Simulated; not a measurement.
CuI (zinc blende, F-43m), plane-wave PAW PBE, all energies at zero smearing, with the estimated change up to a 700 eV cutoff added, with one set of potentials and settings (totals compare only within such a set). Cell of 2 atoms (1 Cu, 1 I): -14138.487 eV.

```
element             reference phase  E (eV/atom)
-------  --------------------------  -----------
Cu       Fm-3m, 1 atoms in the cell   -6625.1847
I         Cmce, 4 atoms in the cell   -7513.0155
```

Formation energy per atom, worked out: (-14138.487 − 1×(-6625.1847) − 1×(-7513.0155))/2 = -0.143 eV/atom (-14 kJ per mol of atoms), at 0 K, without zero-point energy or fitted corrections.

Measured, for comparison: ΔH_f (eV/atom) -0.35 [room temperature; 298 K; as given in Amanda Wang, Ryan Kingsbury, Matthew McDermott et al., Scientific Reports (2021), doi:10.1038/s41598-021-94550-5] against -0.14. The calculation is for a static lattice.

The cell was relaxed with PBE under the symmetry of its start. No spin polarisation was allowed. The references are the lowest solids computed at this level, not always the standard phases. Spin–orbit coupling is left out wherever it is not named.

Potentials: the earlier of the program's two PAW sets.
